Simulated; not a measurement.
# NaPH₂ (triplet): B2PLYP, RPA-PBE over a scan of the scale of all distances, 6-31G, part 2 of 2

Gaussian basis; 6-31G, all electrons in the functionals, frozen cores in the correlation of double hybrids and RPA.

**11. RPA-PBE, 1.000**

File in.yaml:

```yaml
crystal:
  periodic: [false, false, false]
  atoms:
    - {symbol: P, position_ang: [0.000000, 0.043087, 1.485539]}
    - {symbol: Na, position_ang: [0.000000, -0.013997, -2.203989]}
    - {symbol: H, position_ang: [0.000000, 0.351389, 2.879640]}
    - {symbol: H, position_ang: [0.000000, -1.356203, 1.740145]}
basis:
  gaussian: {orbitals: 6-31G}
magnetization: {spin_polarized: true, initial_magnetization: 2}
hamiltonian: {xc: {name: PBE}}
correlation: {method: rpa, electrons: outside_noble_gas}
```

Command:

```sh
$ dft run in.yaml --threads 1 --pin off --events-out ev --progress --plain --max-ram 2393MiB
```

Standard output:

```text
Functional definition: PBE
  name "PBE"
  cite "Perdew, Burke & Ernzerhof, Phys. Rev. Lett. 77, 3865 (1996) doi:10.1103/PhysRevLett.77.3865"
  parent pbe
  parameter kappa = 0.804
  parameter beta = 0.06672455060314922
  exchange = pbe_x(kappa = kappa, mu = beta*pi^2/3)
  correlation = pbe_c(beta = beta)
336 factors; integrals over basis functions are off by at most 2.5e-4 eV
mean field evaluation 1: about -13726.1679 eV, gradient 5.6e0 eV
mean field evaluation 2: about -13726.1625 eV, gradient 5.6e0 eV
mean field evaluation 4: about -13726.5325 eV, gradient 7.8e-1 eV
mean field evaluation 8: about -13726.5379 eV, gradient 1.2e-2 eV
mean field evaluation 16: about -13724.7933 eV, gradient 1.1e0 eV
mean field -13726.53795075 eV, -504.4409655086 hartree, gradient 2.6e-6 eV, S^2 2.001654; 0 other end points of the search recorded, 0 dependent functions left out
10 core orbitals not correlated: weight in the atoms' cores, before any rotation towards them, 1.000 or more for the frozen orbitals, at most 0.000 for the correlated occupied ones
reference -13704.79381963 eV, -503.6418834284 hartree; 5, 3 occupied and 15, 17 virtual orbitals, 336 factors
Total energy: -13708.19117901 eV, -503.7667340827 hartree
```

Wall time 0.48 s (1 thread of AMD EPYC 9B45, shared host).

From the report: ⟨S²⟩ of the determinant 2.002 (pure triplet: 2.00).

**12. RPA-PBE, 1.113**

File in.yaml:

```yaml
crystal:
  periodic: [false, false, false]
  atoms:
    - {symbol: P, position_ang: [0.000000, 0.047956, 1.653405]}
    - {symbol: Na, position_ang: [0.000000, -0.015578, -2.453040]}
    - {symbol: H, position_ang: [0.000000, 0.391096, 3.205039]}
    - {symbol: H, position_ang: [0.000000, -1.509454, 1.936781]}
basis:
  gaussian: {orbitals: 6-31G}
magnetization: {spin_polarized: true, initial_magnetization: 2}
hamiltonian: {xc: {name: PBE}}
correlation: {method: rpa, electrons: outside_noble_gas}
```

Same command.

Standard output:

```text
Functional definition: PBE
  name "PBE"
  cite "Perdew, Burke & Ernzerhof, Phys. Rev. Lett. 77, 3865 (1996) doi:10.1103/PhysRevLett.77.3865"
  parent pbe
  parameter kappa = 0.804
  parameter beta = 0.06672455060314922
  exchange = pbe_x(kappa = kappa, mu = beta*pi^2/3)
  correlation = pbe_c(beta = beta)
336 factors; integrals over basis functions are off by at most 2.8e-4 eV
mean field evaluation 1: about -13725.9682 eV, gradient 5.3e0 eV
mean field evaluation 2: about -13725.9634 eV, gradient 5.3e0 eV
mean field evaluation 4: about -13726.3792 eV, gradient 1.1e0 eV
mean field evaluation 8: about -13726.3937 eV, gradient 4.0e-2 eV
mean field evaluation 16: about -13726.3937 eV, gradient 3.8e-6 eV
mean field -13726.39373145 eV, -504.4356655468 hartree, gradient 3.8e-6 eV, S^2 2.002291; 1 other end points of the search recorded, 0 dependent functions left out
10 core orbitals not correlated: weight in the atoms' cores, before any rotation towards them, 1.000 or more for the frozen orbitals, at most 0.000 for the correlated occupied ones
reference -13704.41934652 eV, -503.6281217954 hartree; 5, 3 occupied and 15, 17 virtual orbitals, 336 factors
Total energy: -13708.08964816 eV, -503.7630028931 hartree
```

It took 0.63 s on 1 thread of AMD EPYC 9B45, shared host.

From the report: ⟨S²⟩ of the determinant 2.002 (pure triplet: 2.00).

From 1.000: +0.102 eV.

**13. RPA-PBE, 1.277**

File in.yaml:

```yaml
crystal:
  periodic: [false, false, false]
  atoms:
    - {symbol: P, position_ang: [0.000000, 0.055022, 1.897033]}
    - {symbol: Na, position_ang: [0.000000, -0.017874, -2.814494]}
    - {symbol: H, position_ang: [0.000000, 0.448724, 3.677300]}
    - {symbol: H, position_ang: [0.000000, -1.731871, 2.222165]}
basis:
  gaussian: {orbitals: 6-31G}
magnetization: {spin_polarized: true, initial_magnetization: 2}
hamiltonian: {xc: {name: PBE}}
correlation: {method: rpa, electrons: outside_noble_gas}
```

The command is unchanged.

Standard output:

```text
Functional definition: PBE
  name "PBE"
  cite "Perdew, Burke & Ernzerhof, Phys. Rev. Lett. 77, 3865 (1996) doi:10.1103/PhysRevLett.77.3865"
  parent pbe
  parameter kappa = 0.804
  parameter beta = 0.06672455060314922
  exchange = pbe_x(kappa = kappa, mu = beta*pi^2/3)
  correlation = pbe_c(beta = beta)
336 factors; integrals over basis functions are off by at most 3.0e-4 eV
mean field evaluation 1: about -13722.1598 eV, gradient 1.1e1 eV
mean field evaluation 2: about -13722.1569 eV, gradient 1.1e1 eV
mean field evaluation 4: about -13724.9649 eV, gradient 5.0e0 eV
mean field evaluation 8: about -13725.3521 eV, gradient 2.5e-1 eV
mean field evaluation 16: about -13725.3532 eV, gradient 4.7e-5 eV
mean field evaluation 32: about -13717.7438 eV, gradient 7.3e0 eV
mean field -13725.35319437 eV, -504.3974265147 hartree, gradient 1.1e-6 eV, S^2 2.005388; 2 other end points of the search recorded, 0 dependent functions left out
10 core orbitals not correlated: weight in the atoms' cores, before any rotation towards them, 1.000 or more for the frozen orbitals, at most 0.000 for the correlated occupied ones
reference -13703.01108769 eV, -503.5763692381 hartree; 5, 3 occupied and 15, 17 virtual orbitals, 336 factors
Total energy: -13707.13576368 eV, -503.7279482849 hartree
```

Run time: 0.78 s. Hardware: 1 thread of AMD EPYC 9B45, shared host.

From the report: ⟨S²⟩ of the determinant 2.005 (pure triplet: 2.00).

From 1.000: +1.055 eV.

**14. RPA-PBE, 1.511**

File in.yaml:

```yaml
crystal:
  periodic: [false, false, false]
  atoms:
    - {symbol: P, position_ang: [0.000000, 0.065105, 2.244649]}
    - {symbol: Na, position_ang: [0.000000, -0.021149, -3.330227]}
    - {symbol: H, position_ang: [0.000000, 0.530949, 4.351136]}
    - {symbol: H, position_ang: [0.000000, -2.049222, 2.629359]}
basis:
  gaussian: {orbitals: 6-31G}
magnetization: {spin_polarized: true, initial_magnetization: 2}
hamiltonian: {xc: {name: PBE}}
correlation: {method: rpa, electrons: outside_noble_gas}
```

Launched as before.

Standard output:

```text
Functional definition: PBE
  name "PBE"
  cite "Perdew, Burke & Ernzerhof, Phys. Rev. Lett. 77, 3865 (1996) doi:10.1103/PhysRevLett.77.3865"
  parent pbe
  parameter kappa = 0.804
  parameter beta = 0.06672455060314922
  exchange = pbe_x(kappa = kappa, mu = beta*pi^2/3)
  correlation = pbe_c(beta = beta)
336 factors; integrals over basis functions are off by at most 2.6e-4 eV
mean field evaluation 1: about -13719.1791 eV, gradient 1.0e1 eV
mean field evaluation 2: about -13719.1766 eV, gradient 1.0e1 eV
mean field evaluation 4: about -13721.1409 eV, gradient 1.2e1 eV
mean field evaluation 8: about -13723.4344 eV, gradient 1.2e0 eV
mean field evaluation 16: about -13723.4656 eV, gradient 1.6e-3 eV
mean field evaluation 32: about -13722.7347 eV, gradient 3.6e0 eV
mean field evaluation 64: about -13672.1692 eV, gradient 2.0e1 eV
mean field -13723.46564427 eV, -504.3280603276 hartree, gradient 6.7e-7 eV, S^2 2.033601; 4 other end points of the search recorded, 0 dependent functions left out
10 core orbitals not correlated: weight in the atoms' cores, before any rotation towards them, 1.000 or more for the frozen orbitals, at most 0.000 for the correlated occupied ones
reference -13700.51403807 eV, -503.4846043572 hartree; 5, 3 occupied and 15, 17 virtual orbitals, 336 factors
Total energy: -13705.41275183 eV, -503.6646287675 hartree
```

Run time: 0.78 s. Hardware: 1 thread of AMD EPYC 9B45, shared host.

From the report: ⟨S²⟩ of the determinant 2.034 (pure triplet: 2.00).

From 1.000: +2.778 eV.

**15. RPA-PBE, 1.737**

File in.yaml:

```yaml
crystal:
  periodic: [false, false, false]
  atoms:
    - {symbol: P, position_ang: [0.000000, 0.074843, 2.580381]}
    - {symbol: Na, position_ang: [0.000000, -0.024312, -3.828329]}
    - {symbol: H, position_ang: [0.000000, 0.610363, 5.001935]}
    - {symbol: H, position_ang: [0.000000, -2.355724, 3.022632]}
basis:
  gaussian: {orbitals: 6-31G}
magnetization: {spin_polarized: true, initial_magnetization: 2}
hamiltonian: {xc: {name: PBE}}
correlation: {method: rpa, electrons: outside_noble_gas}
```

The command is unchanged.

Standard output:

```text
Functional definition: PBE
  name "PBE"
  cite "Perdew, Burke & Ernzerhof, Phys. Rev. Lett. 77, 3865 (1996) doi:10.1103/PhysRevLett.77.3865"
  parent pbe
  parameter kappa = 0.804
  parameter beta = 0.06672455060314922
  exchange = pbe_x(kappa = kappa, mu = beta*pi^2/3)
  correlation = pbe_c(beta = beta)
336 factors; integrals over basis functions are off by at most 3.6e-4 eV
mean field evaluation 1: about -13718.5534 eV, gradient 8.2e0 eV
mean field evaluation 2: about -13718.5515 eV, gradient 8.2e0 eV
mean field evaluation 4: about -13718.0804 eV, gradient 1.4e1 eV
mean field evaluation 8: about -13721.6536 eV, gradient 2.2e0 eV
mean field evaluation 16: about -13721.9169 eV, gradient 5.5e-2 eV
mean field evaluation 32: about -13721.2647 eV, gradient 2.1e0 eV
mean field evaluation 64: about -13721.8600 eV, gradient 1.9e-1 eV
mean field evaluation 96: about -13721.7799 eV, gradient 4.7e-1 eV
mean field evaluation 128: about -13721.7795 eV, gradient 1.3e0 eV
mean field evaluation 160: about -13721.9052 eV, gradient 1.6e-1 eV
mean field evaluation 192: about -13671.2884 eV, gradient 1.9e1 eV
mean field -13721.91683328 eV, -504.2711425738 hartree, gradient 1.3e-6 eV, S^2 2.502702; 12 other end points of the search recorded, 0 dependent functions left out
10 core orbitals not correlated: weight in the atoms' cores, before any rotation towards them, 1.000 or more for the frozen orbitals, at most 0.000 for the correlated occupied ones
reference -13699.47945987 eV, -503.4465843097 hartree; 5, 3 occupied and 15, 17 virtual orbitals, 336 factors
Total energy: -13704.07904480 eV, -503.6156159379 hartree
```

Wall time 3.6 s (1 thread of AMD EPYC 9B45, shared host).

From the report: ⟨S²⟩ of the determinant 2.503 (pure triplet: 2.00). The determinant is far from a pure spin state, so its energy mixes those of several spin states (harmless only where they are near-degenerate, as at dissociation).

From 1.000: +4.112 eV.

**16. RPA-PBE, 2.018**

File in.yaml:

```yaml
crystal:
  periodic: [false, false, false]
  atoms:
    - {symbol: P, position_ang: [0.000000, 0.086950, 2.997818]}
    - {symbol: Na, position_ang: [0.000000, -0.028245, -4.447650]}
    - {symbol: H, position_ang: [0.000000, 0.709103, 5.811114]}
    - {symbol: H, position_ang: [0.000000, -2.736817, 3.511613]}
basis:
  gaussian: {orbitals: 6-31G}
magnetization: {spin_polarized: true, initial_magnetization: 2}
hamiltonian: {xc: {name: PBE}}
correlation: {method: rpa, electrons: outside_noble_gas}
```

The command is unchanged.

Standard output:

```text
Functional definition: PBE
  name "PBE"
  cite "Perdew, Burke & Ernzerhof, Phys. Rev. Lett. 77, 3865 (1996) doi:10.1103/PhysRevLett.77.3865"
  parent pbe
  parameter kappa = 0.804
  parameter beta = 0.06672455060314922
  exchange = pbe_x(kappa = kappa, mu = beta*pi^2/3)
  correlation = pbe_c(beta = beta)
340 factors; integrals over basis functions are off by at most 2.6e-4 eV
mean field evaluation 1: about -13717.4369 eV, gradient 7.9e0 eV
mean field evaluation 2: about -13717.4366 eV, gradient 8.0e0 eV
mean field evaluation 4: about -13704.4770 eV, gradient 1.5e1 eV
mean field evaluation 8: about -13720.2856 eV, gradient 1.5e0 eV
mean field evaluation 16: about -13721.0022 eV, gradient 5.8e-5 eV
mean field evaluation 32: about -13721.0022 eV, gradient 5.5e-4 eV
mean field evaluation 64: about -13719.6608 eV, gradient 2.1e0 eV
mean field evaluation 96: about -13720.0920 eV, gradient 2.6e-6 eV
mean field evaluation 128: about -13719.9472 eV, gradient 6.4e-1 eV
mean field evaluation 160: about -13720.4146 eV, gradient 5.4e-2 eV
mean field evaluation 192: about -13719.8114 eV, gradient 6.9e0 eV
mean field evaluation 224: about -13720.6816 eV, gradient 2.5e-3 eV
mean field evaluation 256: about -13669.6545 eV, gradient 1.9e1 eV
mean field -13721.00216882 eV, -504.2375292747 hartree, gradient 1.4e-6 eV, S^2 3.573832; 16 other end points of the search recorded, 0 dependent functions left out
10 core orbitals not correlated: weight in the atoms' cores, before any rotation towards them, 1.000 or more for the frozen orbitals, at most 0.000 for the correlated occupied ones
reference -13701.11920795 eV, -503.5068439398 hartree; 5, 3 occupied and 15, 17 virtual orbitals, 340 factors
Total energy: -13703.46325785 eV, -503.5929861851 hartree
```

It took 5.5 s on 1 thread of AMD EPYC 9B45, shared host.

From the report: ⟨S²⟩ of the determinant 3.574 (pure triplet: 2.00). The determinant is far from a pure spin state, so its energy mixes those of several spin states (harmless only where they are near-degenerate, as at dissociation).

From 1.000: +4.728 eV.

**17. RPA-PBE, 2.426**

File in.yaml:

```yaml
crystal:
  periodic: [false, false, false]
  atoms:
    - {symbol: P, position_ang: [0.000000, 0.104530, 3.603918]}
    - {symbol: Na, position_ang: [0.000000, -0.033956, -5.346877]}
    - {symbol: H, position_ang: [0.000000, 0.852470, 6.986007]}
    - {symbol: H, position_ang: [0.000000, -3.290148, 4.221592]}
basis:
  gaussian: {orbitals: 6-31G}
magnetization: {spin_polarized: true, initial_magnetization: 2}
hamiltonian: {xc: {name: PBE}}
correlation: {method: rpa, electrons: outside_noble_gas}
```

Same command.

Standard output:

```text
Functional definition: PBE
  name "PBE"
  cite "Perdew, Burke & Ernzerhof, Phys. Rev. Lett. 77, 3865 (1996) doi:10.1103/PhysRevLett.77.3865"
  parent pbe
  parameter kappa = 0.804
  parameter beta = 0.06672455060314922
  exchange = pbe_x(kappa = kappa, mu = beta*pi^2/3)
  correlation = pbe_c(beta = beta)
338 factors; integrals over basis functions are off by at most 2.1e-4 eV
mean field evaluation 1: about -13715.2216 eV, gradient 1.2e1 eV
mean field evaluation 2: about -13715.2216 eV, gradient 1.2e1 eV
mean field evaluation 4: about -13708.3039 eV, gradient 1.9e1 eV
mean field evaluation 8: about -13717.7663 eV, gradient 9.7e0 eV
mean field evaluation 16: about -13720.6553 eV, gradient 8.6e-3 eV
mean field evaluation 32: about -13720.6553 eV, gradient 1.1e-4 eV
mean field evaluation 64: about -13720.4425 eV, gradient 2.8e0 eV
mean field evaluation 96: about -13719.6730 eV, gradient 8.1e-1 eV
mean field evaluation 128: about -13719.7669 eV, gradient 5.1e-2 eV
mean field evaluation 160: about -13720.5743 eV, gradient 7.9e-1 eV
mean field evaluation 192: about -13719.7629 eV, gradient 1.4e-3 eV
mean field evaluation 224: about -13669.5476 eV, gradient 1.4e1 eV
mean field -13720.65532960 eV, -504.2247831685 hartree, gradient 1.3e-6 eV, S^2 3.926552; 11 other end points of the search recorded, 0 dependent functions left out
10 core orbitals not correlated: weight in the atoms' cores, before any rotation towards them, 1.000 or more for the frozen orbitals, at most 0.000 for the correlated occupied ones
reference -13701.46876361 eV, -503.5196898736 hartree; 5, 3 occupied and 15, 17 virtual orbitals, 338 factors
Total energy: -13703.39419837 eV, -503.5904482958 hartree
```

Run time: 5.5 s. Hardware: 1 thread of AMD EPYC 9B45, shared host.

From the report: ⟨S²⟩ of the determinant 3.927 (pure triplet: 2.00). The determinant is far from a pure spin state, so its energy mixes those of several spin states (harmless only where they are near-degenerate, as at dissociation).

From 1.000: +4.797 eV.

**18. Against the wave-function levels**

The yardstick is full CI for this spin, exact in this basis with these frozen cores. It comes from earlier runs at the same points. Energies in eV, counted from 1.000; blanks weren't run or aren't comparable.

| level | 0.885 | 1.000 | 1.113 | 1.277 | 1.511 | 1.737 | 2.018 | 2.426 |
| --- | --- | --- | --- | --- | --- | --- | --- | --- |
| FCI | 1.028 | 0.000 | 0.143 | 1.097 | 2.659 | 3.770 | 4.449 | 4.712 |
| B2PLYP | 0.953 | 0.000 | 0.229 | 1.374 | 3.432 | 4.611 | 5.180 | 5.424 |
| RPA-PBE | 1.088 | 0.000 | 0.102 | 1.055 | 2.778 | 4.112 | 4.728 | 4.797 |

Largest miss and mean time a point (FCI took 55 s a point; shared hosts):

| level | largest miss (eV) | where | time a point |
| --- | --- | --- | --- |
| B2PLYP | +0.840 | 1.737 | 2.3 s |
| RPA-PBE | +0.342 | 1.737 | 2.2 s |

**19. Outcome**

The summary covers parts 1 to 2.

```
             quantity              value
span of the FCI curve           4.712 eV
 largest miss, B2PLYP  +0.840 eV (1.737)
largest miss, RPA-PBE  +0.342 eV (1.737)
```

What this shows: Of the functionals, RPA-PBE keep the smallest largest miss at the points compared (at most 0.342 eV) and B2PLYP strays most (0.840 eV, at 1.737). B2PLYP, RPA-PBE clearly break the spin symmetry at some points (⟨S²⟩ up to 1.96 above the pure value), so energy there is bought with a mixed spin. Functionals and the yardstick converge differently with the basis, so part of each miss in 6-31G is the basis.
